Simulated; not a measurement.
**CH5 (doublet): one geometry, many settings at distance H1–H2 along a hydrogen transfer = 1.229 Å**

What do other methods and options give for CH5 (doublet) at this geometry, and how long do they take?

Computed with an electronic-structure code, Gaussian basis. Level: the settings change from run to run.

6 further runs of the same task are left out: 5 that didn't finish, 1 set aside as unsound or not needed.

### Step 1. The geometry

The geometry derives from fragments relaxed apart (PBE0/def2-TZVP) and kept rigid, so it is no stationary point. A hydrogen atom is moved between rigid fragments.

6 atoms, charge 0, spin multiplicity 2.

Atoms are counted from 1 here; the program's logs count them from 0.

Bond lengths: H2–C3 1.090 Å, C3–H4 1.080 Å, C3–H5 1.080 Å, C3–H6 1.080 Å. Angles: H2–C3–H4 90.0°, H2–C3–H5 90.0°, H2–C3–H6 90.0°, H4–C3–H5 120.0°, H4–C3–H6 120.0°, H5–C3–H6 120.0°.

Geometry (Å):

```xyz
6
CH5
H    -2.11748    0.00000    0.00000
H    -0.88848    0.00000    0.00000
C     0.20152    0.00000    0.00000
H     0.20152   -1.08002    0.00000
H     0.20152    0.54001    0.93533
H     0.20152    0.54001   -0.93533
```

### Step 2. HF/cc-pVDZ

The input, in.yaml:

```yaml
crystal:
  periodic: [false, false, false]
  atoms:
    - {symbol: H, position_ang: [-2.117476, 0.000000, 0.000000]}
    - {symbol: H, position_ang: [-0.888476, 0.000000, 0.000000]}
    - {symbol: C, position_ang: [0.201524, 0.000000, 0.000000]}
    - {symbol: H, position_ang: [0.201524, -1.080023, 0.000000]}
    - {symbol: H, position_ang: [0.201524, 0.540011, 0.935327]}
    - {symbol: H, position_ang: [0.201524, 0.540012, -0.935327]}
basis:
  gaussian: {orbitals: cc-pVDZ}
magnetization: {spin_polarized: false, initial_magnetization: 1}
hamiltonian: {xc: hf}
output: {orbitals: {seedname: orbitals}}
```

Started as:

```sh
> dft run in.yaml --threads 1 --pin off --events-out ev --progress --plain --max-ram 2393MiB
```

What it wrote:

```text
Functional definition: HF
  name "HF"
  cite "Fock, Z. Phys. 61, 126 (1930) doi:10.1007/BF01340294"
  parent pbe
  exchange = exact_x
  correlation = 0
345 factors; integrals over basis functions are off by at most 1.4e-3 eV
mean field evaluation 1: about -1104.4348 eV, gradient 1.8e1 eV
mean field evaluation 2: about -1104.4352 eV, gradient 1.8e1 eV
mean field evaluation 4: about -1105.6672 eV, gradient 2.8e0 eV
mean field evaluation 8: about -1105.7488 eV, gradient 1.9e-4 eV
mean field -1105.74879286 eV, -40.6355186342 hartree, gradient 2.5e-5 eV, S^2 0.750000; 0 other end points of the search recorded, 0 dependent functions left out
reference -1105.74879286 eV, -40.6355186342 hartree; 6, 5 occupied and 33, 34 virtual orbitals, 345 factors
Total energy: -1105.74879286 eV, -40.6355186342 hartree
```

It took 0.09 s on 1 thread of Intel Xeon 6975P-C, shared host.

### Step 3. NEVPT2(5,5)/def2-SVP

in.yaml, as its differences from that of step 2:

```diff
@@ -10,5 +10,5 @@
 basis:
-  gaussian: {orbitals: cc-pVDZ}
+  gaussian: {orbitals: def2-SVP}
 magnetization: {spin_polarized: false, initial_magnetization: 1}
-hamiltonian: {xc: hf}
-output: {orbitals: {seedname: orbitals}}
+correlation: {method: sc_nevpt2, electrons: valence, active_space: {window: {electrons: 5, orbitals: 5}, states: [{multiplicity: 2, weights: [1, 1, 1]}]}}
+scf: {lower_state_search: off}
```

The command is unchanged.

What it wrote, shortened:

```text
Functional definition: HF
  name "HF"
  cite "Fock, Z. Phys. 61, 126 (1930) doi:10.1007/BF01340294"
  parent pbe
[...]
728 factors; integrals over basis functions are off by at most 2.1e-7 eV
[...]
mean field -1104.93498482 eV, -40.6056117405 hartree, gradient 2.6e-6 eV, S^2 0.750000; 0 other end points of the search recorded, 0 dependent functions left out
reference -1104.93498482 eV, -40.6056117405 hartree; 6, 5 occupied and 33, 34 virtual orbitals, 728 factors
state -1105.38172643 eV, -40.6220291917 hartree
state -1098.67948852 eV, -40.3757264916 hartree
state -1097.47167511 eV, -40.3313401671 hartree
state -1105.38172643 eV, -40.6220291917 hartree; corrected -1109.78579711 eV, -40.7838758039 hartree
state -1098.67948852 eV, -40.3757264916 hartree; corrected -1102.99547246 eV, -40.5343359758 hartree
state -1097.47167511 eV, -40.3313401671 hartree; corrected -1101.85808151 eV, -40.4925376292 hartree
Total energy: -1104.87978369 eV, -40.6035831363 hartree
Checks for a lower state left out: stability, starts, cluster_reference, orbital_swaps, neighbouring_geometries, increment
```

Run time: 0.51 s. Hardware: 1 thread of Intel Xeon 6975P-C, shared host.

From the report: 100 determinants; active occupations (of the averaged states) 1.99, 1.62, 1.00, 0.34, 0.05.

### Step 4. BCCD on ROHF/6-31G*

in.yaml, as its differences from that of step 3:

```diff
@@ -10,5 +10,5 @@
 basis:
-  gaussian: {orbitals: def2-SVP}
+  gaussian: {orbitals: "6-31G*"}
 magnetization: {spin_polarized: false, initial_magnetization: 1}
-correlation: {method: sc_nevpt2, electrons: valence, active_space: {window: {electrons: 5, orbitals: 5}, states: [{multiplicity: 2, weights: [1, 1, 1]}]}}
-scf: {lower_state_search: off}
+correlation: {method: bccd, electrons: all}
+output: {forces: true}
```

Same command.

What it wrote, shortened:

```text
Functional definition: HF
  name "HF"
  cite "Fock, Z. Phys. 61, 126 (1930) doi:10.1007/BF01340294"
  parent pbe
[...]
302 factors; integrals over basis functions are off by at most 6.3e-4 eV
[...]
mean field -1105.54580484 eV, -40.6280589621 hartree, gradient 6.0e-7 eV, S^2 0.750000; 0 other end points of the search recorded, 0 dependent functions left out
reference -1105.54580484 eV, -40.6280589621 hartree; 6, 5 occupied and 19, 20 virtual orbitals, 302 factors
second order -4.05320253 eV of doubles, -0.04140097 eV of singles
cycle   1  -4.50034965 eV  change   -4.0e-1 eV  update   4.9e-2
[...]
cycle  11  -4.68344137 eV  change    2.6e-7 eV  update   1.0e-6
[...]
Total energy: -1110.22924621 eV, -40.8001722580 hartree
Atom 0 at    -2.117476     0.000000     0.000000 Å, force    -0.945714     0.000000    -0.000000 eV/Å
Atom 1 at    -0.888476     0.000000     0.000000 Å, force    -1.592202    -0.000000     0.000000 eV/Å
Atom 2 at     0.201524     0.000000     0.000000 Å, force    -2.301510    -0.000009    -0.000000 eV/Å
Atom 3 at     0.201524    -1.080023     0.000000 Å, force     1.613142    -0.328144    -0.000000 eV/Å
Atom 4 at     0.201524     0.540011     0.935327 Å, force     1.613142     0.164077     0.284192 eV/Å
Atom 5 at     0.201524     0.540012    -0.935327 Å, force     1.613142     0.164077    -0.284192 eV/Å
Dipole moment:    -0.019743     0.000000    -0.000000 e Å
```

Wall time 0.6 s (1 thread of Intel Xeon 6975P-C, shared host).

From the report: correlation -4.6834 eV; largest double amplitude 0.05.

### Step 5. CCSDT on UHF/6-31G*

in.yaml, as its differences from that of step 4:

```diff
@@ -11,4 +11,3 @@
   gaussian: {orbitals: "6-31G*"}
-magnetization: {spin_polarized: false, initial_magnetization: 1}
-correlation: {method: bccd, electrons: all}
-output: {forces: true}
+magnetization: {spin_polarized: true, initial_magnetization: 1}
+correlation: {method: ccsdt, electrons: outside_noble_gas}
```

Launched as before.

What it wrote, shortened:

```text
Functional definition: HF
  name "HF"
  cite "Fock, Z. Phys. 61, 126 (1930) doi:10.1007/BF01340294"
  parent pbe
[...]
497 factors; integrals over basis functions are off by at most 2.4e-7 eV
[...]
mean field -1105.63513799 eV, -40.6313418947 hartree, gradient 7.1e-6 eV, S^2 0.763529; 1 other end points of the search recorded, 0 dependent functions left out
1 core orbitals not correlated: weight in the atoms' cores, before any rotation towards them, 1.000 or more for the frozen orbitals, at most 0.000 for the correlated occupied ones
reference -1105.63513799 eV, -40.6313418947 hartree; 5, 4 occupied and 19, 20 virtual orbitals, 497 factors
second order -3.88400237 eV of doubles, -0.00000000 eV of singles
cycle   1  -4.28508329 eV  change   -4.0e-1 eV  update   5.3e-2
[...]
cycle  15  -4.57887209 eV  change    1.5e-8 eV  update   9.4e-8
Total energy: -1110.21401008 eV, -40.7996123402 hartree
```

Run time: 1.1 s. Hardware: 1 thread of Intel Xeon 6975P-C, shared host.

From the report: ⟨S²⟩ of the determinant 0.764 (pure doublet: 0.75); correlation -4.5789 eV; T1 0.010; largest double amplitude 0.06.

### Step 6. The runs in one table

Where basis and cores are those of an earlier UCCSDT(Q)/cc-pVDZ run (-1111.3066 eV), and the state is the same kind, the miss against it is given.

```csv
level,correlated,functions,energy (eV),from UCCSDT(Q) (meV),time
HF/cc-pVDZ,,39,-1105.7488,5557.8,0.09 s
"NEVPT2(5,5)/def2-SVP (mean of several states)",valence,39,-1104.8798,,0.51 s
BCCD on ROHF/6-31G*,all,25,-1110.2292,,0.6 s
CCSDT on UHF/6-31G*,outside noble gas,25,-1110.2140,,1.1 s
```

### Step 7. Summary of results

```
quantity                       value
    runs                           4
quickest          HF/cc-pVDZ, 0.09 s
 slowest  CCSDT on UHF/6-31G*, 1.1 s
```

Total energies in different bases, with other cores or another treatment of relativity can't be set against each other. CCSDT on UHF/6-31G* took 12 times as long as HF/cc-pVDZ; the jobs differ in more than the method. Hartree-Fock, CASSCF and CASCI lack dynamic correlation by design.
